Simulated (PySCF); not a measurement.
PySCF input (M06-L/def2-TZVPD):

```python
from pyscf import gto, scf, dft

mol = gto.M(
    atom='''
    Be   -0.00000000   -0.00000000   -0.26442914
    H     0.00000000    0.00000000    1.05771656
    ''',
    basis='def2-tzvpd',
    charge=1,
    spin=0,
    verbose=4,
)

mf = dft.RKS(mol, xc='m06l').density_fit(auxbasis='def2-universal-jkfit')
mf.grids.level = 4
mf.conv_tol = 1e-9
mf.max_cycle = 100
mf.max_memory = 1500
mf.kernel()
if not mf.converged:
    mf = mf.newton()
    mf.kernel(mf.make_rdm1())
mf.analyze()
```

Output:

```
PySCF version 2.14.0

[INPUT] verbose = 4
[INPUT] num. atoms = 2
[INPUT] num. electrons = 4
[INPUT] charge = 1
[INPUT] spin (= nelec alpha-beta = 2S) = 0
[INPUT] symmetry False subgroup None
[INPUT] Mole.unit = angstrom
[INPUT] Symbol           X                Y                Z      unit          X                Y                Z       unit  Magmom
[INPUT]  1 Be     0.000000000000   0.000000000000  -0.264429140000 AA    0.000000000000   0.000000000000  -0.499698653954 Bohr   0.0
[INPUT]  2 H      0.000000000000   0.000000000000   1.057716560000 AA    0.000000000000   0.000000000000   1.998794615817 Bohr   0.0

nuclear repulsion = 1.60096488887722
number of shells = 15
number of NR pGTOs = 42
number of NR cGTOs = 31
basis = def2-tzvpd
ecp = {}

******** <class 'pyscf.df.df_jk.DFRKS'> ********
method = DFRKS
initial guess = minao
damping factor = 0
level_shift factor = 0
DIIS = <class 'pyscf.scf.diis.CDIIS'>
diis_start_cycle = 1
diis_space = 8
diis_damp = 0
SCF conv_tol = 1e-09
SCF conv_tol_grad = None
SCF max_cycles = 100
direct_scf = False
XC library pyscf.dft.libxc version 7.1.2
    S. Lehtola, C. Steigemann, M. J. T. Oliveira, and M. A. L. Marques,  SoftwareX 7, 1–5 (2018)
XC functionals = m06l
    Y. Zhao and D. G. Truhlar,  J. Chem. Phys. 125, 194101 (2006)
    Y. Zhao and D. G. Truhlar,  J. Chem. Phys. 125, 194101 (2006)
    Y. Zhao and D. G. Truhlar,  Theor. Chem. Acc. 120, 215 (2008)
radial grids:
    Treutler-Ahlrichs [JCP 102, 346 (1995); DOI:10.1063/1.469408] (M4) radial grids

becke partition: Becke, JCP 88, 2547 (1988); DOI:10.1063/1.454033
pruning grids: <function nwchem_prune>
grids dens level: 4
symmetrized grids: False
atomic radii adjust function: <function treutler_atomic_radii_adjust>
small_rho_cutoff = 0
Set gradient conv threshold to 3.16228e-05
Initial guess from minao.
tot grids = 43584
init E= -15.1885096247272
  HOMO = -0.373114084815609  LUMO = -0.144870647478819  gap/eV = 6.21082
cycle= 1 E= -14.9469600932914  delta_E= 0.242  |g|=  0.2  |ddm|= 1.11
  HOMO = -0.574939331237778  LUMO = -0.400556070961649  gap/eV = 4.74521
cycle= 2 E= -14.958877731139  delta_E= -0.0119  |g|= 0.0976  |ddm|= 0.464
  HOMO = -0.586690945100374  LUMO = -0.380415979061978  gap/eV = 5.61303
cycle= 3 E= -14.9619155656643  delta_E= -0.00304  |g|= 0.0285  |ddm|= 0.161
  HOMO = -0.581782137348604  LUMO = -0.379554872470613  gap/eV = 5.50288
cycle= 4 E= -14.9620872396015  delta_E= -0.000172  |g|= 0.00435  |ddm|= 0.0581
  HOMO = -0.580817718431541  LUMO = -0.379984882048818  gap/eV = 5.46494
cycle= 5 E= -14.9620920283432  delta_E= -4.79e-06  |g|= 0.000261  |ddm|= 0.00691
  HOMO = -0.580794846181419  LUMO = -0.379852239852267  gap/eV = 5.46793
cycle= 6 E= -14.9620920477681  delta_E= -1.94e-08  |g|= 7.6e-05  |ddm|= 0.00107
  HOMO = -0.580808292063897  LUMO = -0.379848087897046  gap/eV = 5.46841
cycle= 7 E= -14.9620920493325  delta_E= -1.56e-09  |g|= 6.13e-06  |ddm|= 0.000105
  HOMO = -0.580807647445661  LUMO = -0.379846837221949  gap/eV = 5.46842
cycle= 8 E= -14.9620920493449  delta_E= -1.24e-11  |g|= 9.54e-07  |ddm|= 1.32e-05
  HOMO = -0.58080821593007  LUMO = -0.379846100111737  gap/eV = 5.46846
Extra cycle  E= -14.9620920493452  delta_E= -2.34e-13  |g|= 2.86e-07  |ddm|= 6.21e-06
converged SCF energy = -14.9620920493452
**** SCF Summaries ****
Total Energy =                         -14.962092049345172
Nuclear Repulsion Energy =               1.600964888877224
One-electron Energy =                  -21.216075374446135
Two-electron Energy =                    4.653018436223737
Two-electron Coulomb Energy =            7.633663954313354
DFT Exchange-Correlation Energy =       -2.980645518089617
HOMO-LUMO gap [eV] =                     5.468457708928590
**** MO energy ****
MO #1   energy= -4.37873790290114  occ= 2
MO #2   energy= -0.58080821593007  occ= 2
MO #3   energy= -0.379846100111737 occ= 0
MO #4   energy= -0.296708042555385 occ= 0
MO #5   energy= -0.296708042555377 occ= 0
MO #6   energy= -0.12199008534782  occ= 0
MO #7   energy= -0.101167807442865 occ= 0
MO #8   energy= -0.0881103016101655 occ= 0
MO #9   energy= -0.0861239412686165 occ= 0
MO #10  energy= -0.0861239412686138 occ= 0
MO #11  energy= -0.0108115327357986 occ= 0
MO #12  energy= -0.0108115327357859 occ= 0
MO #13  energy= 0.0424729987502515 occ= 0
MO #14  energy= 0.0975880897281571 occ= 0
MO #15  energy= 0.0975880897281586 occ= 0
MO #16  energy= 0.113820804144406  occ= 0
MO #17  energy= 0.113820863416299  occ= 0
MO #18  energy= 0.128884085239221  occ= 0
MO #19  energy= 0.190254447436041  occ= 0
MO #20  energy= 0.254426566648004  occ= 0
MO #21  energy= 0.254426566648009  occ= 0
MO #22  energy= 0.336519579058788  occ= 0
MO #23  energy= 0.384773887455157  occ= 0
MO #24  energy= 1.46691620104982   occ= 0
MO #25  energy= 1.46691620104982   occ= 0
MO #26  energy= 1.8638373112358    occ= 0
MO #27  energy= 2.53669774162012   occ= 0
MO #28  energy= 4.72012720274984   occ= 0
MO #29  energy= 4.72012720274985   occ= 0
MO #30  energy= 5.18465558953998   occ= 0
MO #31  energy= 6.80539467067281   occ= 0
 ** Mulliken pop on meta-lowdin orthogonal AOs  **
 ** Mulliken pop  **
pop of  0 Be 1s           1.99993
pop of  0 Be 2s           0.57850
pop of  0 Be 3s           0.02214
pop of  0 Be 4s           0.00029
pop of  0 Be 5s           0.00015
pop of  0 Be 2px          0.00000
pop of  0 Be 2py          0.00000
pop of  0 Be 2pz          0.04834
pop of  0 Be 3px          0.00000
pop of  0 Be 3py          0.00000
pop of  0 Be 3pz          0.02010
pop of  0 Be 4px          0.00000
pop of  0 Be 4py          0.00000
pop of  0 Be 4pz          0.00029
pop of  0 Be 5px          0.00000
pop of  0 Be 5py          0.00000
pop of  0 Be 5pz          0.00582
pop of  0 Be 3dxy         0.00000
pop of  0 Be 3dyz         0.00000
pop of  0 Be 3dz^2        0.00354
pop of  0 Be 3dxz         0.00000
pop of  0 Be 3dx2-y2      0.00000
pop of  1 H 1s            1.29563
pop of  1 H 2s            0.00025
pop of  1 H 3s            0.00366
pop of  1 H 2px           0.00000
pop of  1 H 2py           0.00000
pop of  1 H 2pz           0.02121
pop of  1 H 3px           0.00000
pop of  1 H 3py           0.00000
pop of  1 H 3pz           0.00016
 ** Mulliken atomic charges  **
charge of    0Be =      1.32091
charge of    1H =     -0.32091

WARN: System has nonzero charge 1; the dipole moment is origin-dependent.
Location of origin: [0. 0. 0.]

Dipole moment(X, Y, Z, Debye): -0.00000, -0.00000, -3.87119
```
